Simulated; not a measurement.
Question: CaCl₂ in space group Pnnm (No. 58; Ca on 2a, Cl on 4g) is relaxed with PBE in a plane-wave PAW code. What lattice parameters of the conventional cell result?

Answer: a = 6.452 Å, b = 6.463 Å, c = 4.195 Å.

Question: Give the free coordinates with the occupied sites.

Answer: In one choice of origin and axes:

```json
[
 {"atom": "Ca", "site": "2a", "symmetry": "..2/m", "x": "0.0000", "y": "0.0000", "z": "0.0000"},
 {"atom": "Cl", "site": "4g", "symmetry": "..m", "x": "0.3024", "y": "0.3050", "z": "0.0000"}
]
```

Question: Is it a metal or does it have a gap at this level?

Answer: A gap of 5.33 eV, direct.

Measured, for comparison: gap (eV) 6.90 [temperature not stated; as given in Andrés Aguado, Andrés Ayuela, José M. López et al., Journal of the Physical Society of Japan (1999), arXiv:cond-mat/9901145] against 5.33. The calculation is for a static lattice.

The first step of the workflow began from a Materials Project structure, measured or hypothetical; the Crystallography Open Database files this formula in space group No. 58, but the cells were not matched. Its standing as an ambient phase is unchecked. The cell was relaxed with PBE under the symmetry of its start; its stability against distortions is not shown here.

Potentials: the later of the program's two PAW sets.
